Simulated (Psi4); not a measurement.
# BHLYP/cc-pVDZ run of C3H6 (SMILES C=CC), part 2 of 2

Psi4 1.11. Earlier steps stand in the parts before.

### Step 3. The doublet cation: a single-point energy at UBHLYP/cc-pVDZ

c3h6.in

```
memory 1600 mb

molecule mol {
  1 2
  C     -1.129400     0.554100    -0.580200
  C      0.157600     0.266300    -0.447400
  C      0.744900    -0.543600     0.656400
  H     -1.864800     0.202700     0.137400
  H     -1.495500     1.149800    -1.408200
  H      0.857000     0.641500    -1.192300
  H      1.261600    -1.425300     0.264300
  H      1.490400     0.033400     1.212800
  H     -0.021900    -0.879100     1.357300
  symmetry c1
  no_reorient
  no_com
}

set basis cc-pVDZ
set reference uks
set puream true
set e_convergence 1e-09
set d_convergence 1e-08
set scf_type pk
set dft_radial_points 99
set dft_spherical_points 590
set maxiter 100

E, wfn = energy('bhhlyp', return_wfn=True)
oeprop(wfn, 'LOWDIN_CHARGES', 'WIBERG_LOWDIN_INDICES', 'MULLIKEN_CHARGES', title='BHHLYP')
```

The run is started by

```sh
psi4 -i c3h6.in -o c3h6.out -n 1
```

c3h6.out:

```text
Psi4 1.11 release

   => Loading Basis Set <=

    Name: CC-PVDZ
    Role: ORBITAL
    Keyword: BASIS

         ---------------------------------------------------------
                                   SCF
                              UKS Reference
                        1 Threads,   1525 MiB Core
         ---------------------------------------------------------

  ==> Geometry <==

    Molecular point group: c1
    Full point group: C1

    Geometry (in Angstrom), charge = 1, multiplicity = 2:

       Center              X                  Y                   Z               Mass
    ------------   -----------------  -----------------  -----------------  -----------------
         C           -1.129400000000     0.554100000000    -0.580200000000    12.000000000000
         C            0.157600000000     0.266300000000    -0.447400000000    12.000000000000
         C            0.744900000000    -0.543600000000     0.656400000000    12.000000000000
         H           -1.864800000000     0.202700000000     0.137400000000     1.007825032230
         H           -1.495500000000     1.149800000000    -1.408200000000     1.007825032230
         H            0.857000000000     0.641500000000    -1.192300000000     1.007825032230
         H            1.261600000000    -1.425300000000     0.264300000000     1.007825032230
         H            1.490400000000     0.033400000000     1.212800000000     1.007825032230
         H           -0.021900000000    -0.879100000000     1.357300000000     1.007825032230

  Running in c1 symmetry.

  Rotational constants: A =      1.55660  B =      0.30934  C =      0.27093 [cm^-1]
  Rotational constants: A =  46665.80541  B =   9273.63165  C =   8122.16742 [MHz]
  Nuclear repulsion =   70.998120861376321

  Charge       = 1
  Multiplicity = 2
  Electrons    = 23
  Nalpha       = 12
  Nbeta        = 11

  ==> Algorithm <==

  SCF Algorithm Type is PK.
  DIIS enabled.
  MOM disabled.
  Fractional occupation disabled.
  Guess Type is SAD.
  Energy threshold   = 1.00e-09
  Density threshold  = 1.00e-08
  Integral threshold = 1.00e-12

  ==> Primary Basis <==

  Basis Set: CC-PVDZ
    Blend: CC-PVDZ
    Number of shells: 36
    Number of basis functions: 72
    Number of Cartesian functions: 75
    Spherical Harmonics?: true
    Max angular momentum: 2

  ==> DFT Potential <==

   => LibXC <=

    Version 7.1.2

   => Composite Functional: BHANDHLYP <=

    BHandHLYP Hyb-GGA Exchange-Correlation Functional

    Defined through Gaussian implementation.

    Deriv               =              1
    GGA                 =           TRUE
    Meta                =          FALSE

    Exchange Hybrid     =           TRUE
    MP2 Hybrid          =          FALSE

   => Exchange Functionals <=

    0.5000         Becke 88

   => Exact (HF) Exchange <=

    0.5000               HF

   => Correlation Functionals <=

    1.0000   Lee, Yang & Parr

   => LibXC Density Thresholds  <==

    XC_HYB_GGA_XC_BHANDHLYP:  1.00E-15

   => Molecular Quadrature <=

    Radial Scheme          =       TREUTLER
    Pruning Scheme         =           NONE
    Nuclear Scheme         =       TREUTLER

    Blocking Scheme        =         OCTREE
    BS radius alpha        =              1
    Pruning alpha          =              1
    Radial Points          =             99
    Spherical Points       =            590
    Total Points           =         496896
    Total Blocks           =           3556
    Max Points             =            256
    Max Functions          =             72
    Weights Tolerance      =       1.00E-15

  ==> Integral Setup <==

  Using in-core PK algorithm.
   Calculation information:
      Number of atoms:                   9
      Number of AO shells:              36
      Number of primitives:             96
      Number of atomic orbitals:        75
      Number of basis functions:        72

      Integral cutoff                 1.00e-12
      Number of threads:                 1

  Performing in-core PK
  Using 6909012 doubles for integral storage.
  We computed 221777 shell quartets total.
  Whereas there are 222111 unique shell quartets.

  ==> DiskJK: Disk-Based J/K Matrices <==

    J tasked:                  Yes
    K tasked:                  Yes
    wK tasked:                  No
    Memory [MiB]:              205
    Schwarz Cutoff:          1E-12

  Cached 50.0% of DFT collocation blocks in 0.483 [GiB].

  Minimum eigenvalue in the overlap matrix is 3.1659266338E-03.
  Reciprocal condition number of the overlap matrix is 5.8672319856E-04.
    Using symmetric orthogonalization.

  ==> Pre-Iterations <==

  SCF Guess: Superposition of Atomic Densities via on-the-fly atomic UHF (no occupation information).

   -------------------------
    Irrep   Nso     Nmo
   -------------------------
     A         72      72
   -------------------------
    Total      72      72
   -------------------------

  ==> Iterations <==

                        Total Energy        Delta E     RMS |[F,P]|

   @UKS iter SAD:  -117.18910891195407   -1.17189e+02   0.00000e+00
   @UKS iter   1:  -117.40535007638982   -2.16241e-01   5.02763e-03 ADIIS/DIIS
   @UKS iter   2:  -117.44915140928863   -4.38013e-02   3.34147e-03 ADIIS/DIIS
   @UKS iter   3:  -117.48020350851023   -3.10521e-02   3.75791e-04 ADIIS/DIIS
   @UKS iter   4:  -117.48079207172927   -5.88563e-04   1.66943e-04 ADIIS/DIIS
   @UKS iter   5:  -117.48093273026942   -1.40659e-04   4.83844e-05 DIIS
   @UKS iter   6:  -117.48096183766847   -2.91074e-05   1.50349e-05 DIIS
   @UKS iter   7:  -117.48096516603468   -3.32837e-06   5.32158e-06 DIIS
   @UKS iter   8:  -117.48096537179468   -2.05760e-07   2.42892e-06 DIIS
   @UKS iter   9:  -117.48096539344382   -2.16491e-08   6.68417e-07 DIIS
   @UKS iter  10:  -117.48096539686910   -3.42527e-09   1.85266e-07 DIIS
   @UKS iter  11:  -117.48096539714410   -2.75008e-10   5.08686e-08 DIIS
   @UKS iter  12:  -117.48096539716602   -2.19131e-11   1.26474e-08 DIIS
   @UKS iter  13:  -117.48096539716755   -1.53477e-12   4.24411e-09 DIIS
  Energy and wave function converged.

  ==> Post-Iterations <==

   Electrons on quadrature grid:
      Nalpha   =   12.0000002832 ; deviation = 2.832e-07
      Nbeta    =   11.0000003478 ; deviation = 3.478e-07
      Ntotal   =   23.0000006310 ; deviation = 6.310e-07

   @Spin Contamination Metric:   2.523797470E-03
   @S^2 Expected:                7.500000000E-01
   @S^2 Observed:                7.525237975E-01
   @S   Expected:                5.000000000E-01
   @S   Observed:                5.000000000E-01

    Orbital Energies [Eh]
    ---------------------

    Alpha Occupied:

       1A    -10.923074     2A    -10.912799     3A    -10.821317
       4A     -1.218065     5A     -1.055701     6A     -0.917145
       7A     -0.825418     8A     -0.771259     9A     -0.728235
      10A     -0.686640    11A     -0.665834    12A     -0.625365

    Alpha Virtual:

      13A     -0.234172    14A     -0.095689    15A     -0.073849
      16A     -0.051118    17A     -0.021236    18A     -0.008955
      19A     -0.001246    20A      0.075978    21A      0.164641
      22A      0.217851    23A      0.240171    24A      0.244817
      25A      0.298249    26A      0.334048    27A      0.353360
      28A      0.381448    29A      0.423386    30A      0.468177
      31A      0.499862    32A      0.504944    33A      0.509393
      34A      0.545934    35A      0.579426    36A      0.620144
      37A      0.696024    38A      0.764759    39A      0.833939
      40A      0.843346    41A      0.895467    42A      1.008980
      43A      1.049059    44A      1.167629    45A      1.233153
      46A      1.297765    47A      1.320645    48A      1.379079
      49A      1.398181    50A      1.441331    51A      1.482134
      52A      1.483617    53A      1.537688    54A      1.540974
      55A      1.562988    56A      1.631313    57A      1.649472
      58A      1.714011    59A      1.761941    60A      1.890171
      61A      1.915433    62A      1.966677    63A      2.054094
      64A      2.102688    65A      2.133666    66A      2.171156
      67A      2.317877    68A      2.336635    69A      2.382195
      70A      2.455827    71A      2.594690    72A      2.852202

    Beta Occupied:

       1A    -10.917084     2A    -10.903472     3A    -10.821280
       4A     -1.179823     5A     -1.041132     6A     -0.903554
       7A     -0.816634     8A     -0.764018     9A     -0.694436
      10A     -0.681462    11A     -0.663676

    Beta Virtual:

      12A     -0.396742    13A     -0.164567    14A     -0.093351
      15A     -0.071221    16A     -0.048786    17A     -0.015974
      18A     -0.006030    19A      0.000318    20A      0.079777
      21A      0.166961    22A      0.220778    23A      0.242306
      24A      0.273884    25A      0.315745    26A      0.352734
      27A      0.373311    28A      0.413968    29A      0.425218
      30A      0.471034    31A      0.503995    32A      0.510134
      33A      0.511492    34A      0.552200    35A      0.583063
      36A      0.629154    37A      0.716411    38A      0.792815
      39A      0.839268    40A      0.861685    41A      0.898357
      42A      1.020232    43A      1.050636    44A      1.183241
      45A      1.243148    46A      1.302502    47A      1.321076
      48A      1.382613    49A      1.409248    50A      1.451823
      51A      1.487842    52A      1.491029    53A      1.544415
      54A      1.545767    55A      1.566561    56A      1.642852
      57A      1.653209    58A      1.729010    59A      1.775925
      60A      1.892746    61A      1.928558    62A      1.973035
      63A      2.056861    64A      2.104965    65A      2.140461
      66A      2.173883    67A      2.322057    68A      2.339784
      69A      2.388324    70A      2.458960    71A      2.598939
      72A      2.855981

    Final Occupation by Irrep:
              A
    DOCC [    11 ]
    SOCC [     1 ]
    NA   [    12 ]
    NB   [    11 ]

  @UKS Final Energy:  -117.48096539716755

   => Energetics <=

    Nuclear Repulsion Energy =             70.9981208613763215
    One-Electron Energy =                -290.6385479446562385
    Two-Electron Energy =                 111.5881371338721380
    DFT Exchange-Correlation Energy =      -9.4286754477597725
    Empirical Dispersion Energy =           0.0000000000000000
    VV10 Nonlocal Energy =                  0.0000000000000000
    Total Energy =                       -117.4809653971675516

  UHF NO Occupations:
  HONO-2 :   10  A 1.9997044
  HONO-1 :   11  A 1.9994821
  HONO-0 :   12  A 1.0000000
  LUNO+0 :   13  A 0.0005179
  LUNO+1 :   14  A 0.0002956
  LUNO+2 :   15  A 0.0002267
  LUNO+3 :   16  A 0.0001055

Computation Completed

Properties will be evaluated at   0.000000,   0.000000,   0.000000 [a0]

Properties computed using the SCF density matrix

 Multipole Moments:

 ------------------------------------------------------------------------------------
     Multipole            Electronic (a.u.)      Nuclear  (a.u.)        Total (a.u.)
 ------------------------------------------------------------------------------------

 L = 1.  Multiply by 2.5417464519 to convert [e a0] to [Debye]
 Dipole X            :          1.7544503           -2.1440833           -0.3896329
 Dipole Y            :         -2.2276563            2.6150030            0.3873467
 Dipole Z            :          3.0052633           -3.5071427           -0.5018794
 Magnitude           :                                                    0.7441332

 ------------------------------------------------------------------------------------

	total time  =         34 seconds =       0.57 minutes

Properties will be evaluated at   0.000000,   0.000000,   0.000000 [a0]

Properties computed using the BHHLYP density matrix

  Mulliken Charges: (a.u.)
   Center  Symbol    Alpha    Beta     Spin     Total
       1     C     3.19008  2.59407  0.59601  0.21585
       2     C     3.20066  2.80640  0.39426 -0.00706
       3     C     3.00202  3.01871 -0.01669 -0.02073
       4     H     0.41749  0.43821 -0.02072  0.14429
       5     H     0.41289  0.43462 -0.02173  0.15249
       6     H     0.42852  0.44217 -0.01365  0.12931
       7     H     0.44787  0.40636  0.04151  0.14578
       8     H     0.44786  0.40636  0.04151  0.14578
       9     H     0.45260  0.45310 -0.00050  0.09430

   Total alpha = 12.00000, Total beta = 11.00000, Total charge =  1.00000

  Lowdin Charges: (a.u.)
   Center  Symbol    Alpha    Beta     Spin     Total
       1     C     3.13605  2.58477  0.55128  0.27918
       2     C     3.06901  2.70208  0.36693  0.22891
       3     C     3.02103  2.99860  0.02243 -0.01963
       4     H     0.45933  0.46079 -0.00146  0.07988
       5     H     0.45717  0.45856 -0.00139  0.08427
       6     H     0.45757  0.45889 -0.00132  0.08355
       7     H     0.46555  0.43363  0.03192  0.10082
       8     H     0.46554  0.43363  0.03191  0.10083
       9     H     0.46876  0.46905 -0.00029  0.06219

  Total alpha = 12.00000, Total beta = 11.00000, Total charge =  1.00000

  Wiberg Bond Indices using Orthogonal Lowdin Orbitals:

  Total Bond Index:
  Irrep: 1 Size: 9 x 9

                 1                   2                   3                   4                   5

    1     0.00000000000000     1.64758989609574     0.11449721823669     0.94115443320940     0.94113106209644
    2     1.64758989609574     0.00000000000000     1.20383163066762     0.07966306458035     0.08457082173284
    3     0.11449721823669     1.20383163066762     0.00000000000000     0.00809760032963     0.01151067320236
    4     0.94115443320940     0.07966306458035     0.00809760032963     0.00000000000000     0.03727446845394
    5     0.94113106209644     0.08457082173284     0.01151067320236     0.03727446845394     0.00000000000000
    6     0.08102766607973     0.91371275053918     0.05178498640825     0.01431160333033     0.00506070679542
    7     0.01728110209378     0.09002903167349     0.89357045993433     0.00068957188705     0.00081559930983
    8     0.01727945872403     0.09002119869909     0.89355805308544     0.00068902572281     0.00081545409698
    9     0.00880122255502     0.05662199984529     0.94450568622531     0.00381178781368     0.00081552031111

                 6                   7                   8                   9

    1     0.08102766607973     0.01728110209378     0.01727945872403     0.00880122255502
    2     0.91371275053918     0.09002903167349     0.09002119869909     0.05662199984529
    3     0.05178498640825     0.89357045993433     0.89355805308544     0.94450568622531
    4     0.01431160333033     0.00068957188705     0.00068902572281     0.00381178781368
    5     0.00506070679542     0.00081559930983     0.00081545409698     0.00081552031111
    6     0.00000000000000     0.00309297096355     0.00309536758841     0.01013687932111
    7     0.00309297096355     0.00000000000000     0.04316173677868     0.03753557487289
    8     0.00309536758841     0.04316173677868     0.00000000000000     0.03752511625193
    9     0.01013687932111     0.03753557487289     0.03752511625193     0.00000000000000

  Alpha Contribution:
  Irrep: 1 Size: 9 x 9

                 1                   2                   3                   4                   5

    1     0.00000000000000     1.04422429196315     0.05875945336972     0.47426259877727     0.47430746479763
    2     1.04422429196315     0.00000000000000     0.57116969041886     0.04364770829133     0.04603886214703
    3     0.05875945336972     0.57116969041886     0.00000000000000     0.00416006285586     0.00603720507021
    4     0.47426259877727     0.04364770829133     0.00416006285586     0.00000000000000     0.01866294872491
    5     0.47430746479763     0.04603886214703     0.00603720507021     0.01866294872491     0.00000000000000
    6     0.04417134190384     0.45880869766722     0.02537391608798     0.00732104778260     0.00259382643949
    7     0.01090298879541     0.03137930407328     0.46553074688434     0.00043590889364     0.00053688820934
    8     0.01089985103571     0.03137779201622     0.46552178686675     0.00043578861052     0.00053687935134
    9     0.00439371380151     0.02768589320227     0.47237590434650     0.00189193610769     0.00041883571459

                 6                   7                   8                   9

    1     0.04417134190384     0.01090298879541     0.01089985103571     0.00439371380151
    2     0.45880869766722     0.03137930407328     0.03137779201622     0.02768589320227
    3     0.02537391608798     0.46553074688434     0.46552178686675     0.47237590434650
    4     0.00732104778260     0.00043590889364     0.00043578861052     0.00189193610769
    5     0.00259382643949     0.00053688820934     0.00053687935134     0.00041883571459
    6     0.00000000000000     0.00135182196950     0.00135264778108     0.00502342381341
    7     0.00135182196950     0.00000000000000     0.01993892944695     0.01904128833382
    8     0.00135264778108     0.01993892944695     0.00000000000000     0.01903761561123
    9     0.00502342381341     0.01904128833382     0.01903761561123     0.00000000000000

  Beta Contribution:
  Irrep: 1 Size: 9 x 9

                 1                   2                   3                   4                   5

    1     0.00000000000000     0.60336560413258     0.05573776486697     0.46689183443213     0.46682359729881
    2     0.60336560413258     0.00000000000000     0.63266194024876     0.03601535628902     0.03853195958581
    3     0.05573776486697     0.63266194024876     0.00000000000000     0.00393753747377     0.00547346813215
    4     0.46689183443213     0.03601535628902     0.00393753747377     0.00000000000000     0.01861151972902
    5     0.46682359729881     0.03853195958581     0.00547346813215     0.01861151972902     0.00000000000000
    6     0.03685632417590     0.45490405287196     0.02641107032027     0.00699055554773     0.00246688035593
    7     0.00637811329838     0.05864972760021     0.42803971304999     0.00025366299341     0.00027871110049
    8     0.00637960768831     0.05864340668287     0.42803626621869     0.00025323711229     0.00027857474565
    9     0.00440750875351     0.02893610664302     0.47212978187881     0.00191985170598     0.00039668459651

                 6                   7                   8                   9

    1     0.03685632417590     0.00637811329838     0.00637960768831     0.00440750875351
    2     0.45490405287196     0.05864972760021     0.05864340668287     0.02893610664302
    3     0.02641107032027     0.42803971304999     0.42803626621869     0.47212978187881
    4     0.00699055554773     0.00025366299341     0.00025323711229     0.00191985170598
    5     0.00246688035593     0.00027871110049     0.00027857474565     0.00039668459651
    6     0.00000000000000     0.00174114899405     0.00174271980732     0.00511345550769
    7     0.00174114899405     0.00000000000000     0.02322280733173     0.01849428653907
    8     0.00174271980732     0.02322280733173     0.00000000000000     0.01848750064070
    9     0.00511345550769     0.01849428653907     0.01848750064070     0.00000000000000

  Atomic Valences:

 #  #
 Irrep: 1
      1:    3.768762059090828
      2:    4.166040393833587
      3:    4.121356308089629
      4:    1.085691555327190
      5:    1.081994305998914
      6:    1.082222931025971
      7:    1.086176047513607
      8:    1.086145410947355
      9:    1.099753787196318

    Psi4 run time: 0:00:34.37
```

Wall time 36 s (1 thread of Intel Xeon Platinum 8259CL at 2.50GHz (Skylake/Cascade Lake), shared host); peak memory 0.81 GiB.

### Step 4. Outcome

The summary covers parts 1 to 2.

Level: BHLYP/cc-pVDZ.

| quantity | value |
| --- | --- |
| singlet C3H6: total energy | -117.82957 Eh |
| singlet C3H6: dipole moment | 0.39 D |
| singlet C3H6: HOMO energy | -8.22 eV |
| singlet C3H6: LUMO energy | 2.01 eV |
| singlet C3H6: HOMO–LUMO gap | 10.22 eV |
| singlet C3H6: largest force on an atom | 0.116 eV/Å |
| doublet cation: total energy | -117.48097 Eh |
| doublet cation: HOMO energy (highest over α and β) | -17.02 eV |
| doublet cation: LUMO energy (lowest over α and β) | -10.80 eV |
| doublet cation: ⟨S²⟩ | 0.753 |
| vertical ionisation energy (to the doublet cation) | 9.486 eV |

**Reading.** Removing an electron at fixed nuclei costs 9.49 eV (219 kcal/mol). −ε(HOMO) before ionisation, 8.22 eV, is 1.27 eV below this ionisation energy. At BHLYP/cc-pVDZ: Experiment gives 0.36 D for the dipole moment (NIST CCCBDB), so the computed value is 0.03 D (9 %) too high. Mulliken charges (doublet cation) run from -0.02 on C3 to +0.22 on C1.
